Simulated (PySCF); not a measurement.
**Isomers of C3H7F: computed energies against enthalpies of formation**

**What was measured.**

From CRC Handbook of Chemistry and Physics, for the gas at 298.15 K: enthalpy of formation of `CC(C)F` -293.5 kJ/mol; enthalpy of formation of `CCCF` (1-fluoropropane) -285.9 kJ/mol.

How close the calculation comes is told at the end.

Differences of these values give the isomerisation enthalpies. Geometries: PBE0-D3(BJ)/def2-TZVP; runs in PySCF, gas phase, with a dispersion term only where the level names one. Total electronic energies (Eh):

| SMILES | PBE0-D3(BJ)/def2-TZVP | B97-2/pcSseg-2 | KT3/pcSseg-2 | PBE0/pcSseg-2 | CAM-B3LYP/aug-cc-pVTZ | PBE0/aug-cc-pVTZ |
| --- | --- | --- | --- | --- | --- | --- |
| CC(C)F | -218.22948 | -218.39814 | -221.56214 | -218.22562 | -218.37397 | -218.22031 |
| CCCF | -218.22246 | -218.39165 | -221.55545 | -218.21871 | -218.36645 | -218.21330 |

Geometry of `CC(C)F` (Å):
```
atom  x, y, z in Å
C1    -1.2759   -0.0520   -0.1369
C2     0.1054    0.5532   -0.1281
C3     1.2017   -0.4386    0.1691
F4     0.1410    1.5503    0.8478
H5    -1.4858   -0.5318    0.8218
H6    -1.3542   -0.8045   -0.9248
H7    -2.0305    0.7153   -0.3163
H8     0.3017    1.0575   -1.0814
H9     1.0224   -0.9253    1.1305
H10    1.2377   -1.2071   -0.6063
H11    2.1712    0.0605    0.2058
```

Geometry of `CCCF` (Å):
```
atom  x, y, z in Å
C1    -1.142    0.024    0.615
C2    -0.063   -0.522   -0.306
C3     1.141    0.384   -0.343
F4     2.104   -0.125   -1.196
H5    -0.774    0.132    1.639
H6    -2.006   -0.641    0.643
H7    -1.490    1.005    0.282
H8     0.254   -1.515    0.025
H9    -0.451   -0.632   -1.323
H10    1.594    0.481    0.650
H11    0.873    1.383   -0.703
```

Zero-point and thermal terms are left out, so the computed numbers are electronic energies.

## Comparison

Relative to `CC(C)F`, the lowest by measurement, in kJ/mol (measured: enthalpies at 298.15 K; computed: electronic energies):

```json
{"SMILES": "CC(C)F", "measured": "0.0", "PBE0-D3(BJ)/def2-TZVP": "0.0", "B97-2/pcSseg-2": "0.0", "KT3/pcSseg-2": "0.0", "PBE0/pcSseg-2": "0.0", "CAM-B3LYP/aug-cc-pVTZ": "0.0", "PBE0/aug-cc-pVTZ": "0.0"}
{"SMILES": "CCCF", "measured": "7.6", "PBE0-D3(BJ)/def2-TZVP": "18.4", "B97-2/pcSseg-2": "17.0", "KT3/pcSseg-2": "17.6", "PBE0/pcSseg-2": "18.1", "CAM-B3LYP/aug-cc-pVTZ": "19.7", "PBE0/aug-cc-pVTZ": "18.4"}
```

Measured values: -293.5 kJ/mol (298.15 K; CRC Handbook of Chemistry and Physics) for the first row; the others come from the same table. Unsigned miss: B97-2/pcSseg-2 9.4, KT3/pcSseg-2 10.0, PBE0/pcSseg-2 10.5, PBE0-D3(BJ)/def2-TZVP 10.8, PBE0/aug-cc-pVTZ 10.8, CAM-B3LYP/aug-cc-pVTZ 12.1 kJ/mol. One conformer stands for `CCCF`, not necessarily the lowest, while the measurement averages over conformers. Where a level misses, the cause wasn't examined.

Wall-clock times with 11 atoms in the input: B97-2/pcSseg-2 NMR shielding (2 runs), 12 to 21 s each; PBE0/pcSseg-2 NMR shielding (2 runs), 14 to 27 s each; KT3/pcSseg-2 NMR shielding (2 runs), 19 to 31 s each; TDDFT PBE0/aug-cc-pVTZ (2 runs), 31 to 63 s each; TDDFT CAM-B3LYP/aug-cc-pVTZ (2 runs), 34 to 66 s each; PBE0-D3(BJ)/def2-TZVP geometry optimisation (2 runs), 47 to 89 s each. They ran on one thread of Arm Neoverse V1 or Intel Xeon 6975P-C. Each time covers all that its run computed. The hosts were shared with other jobs, which can slow a run.
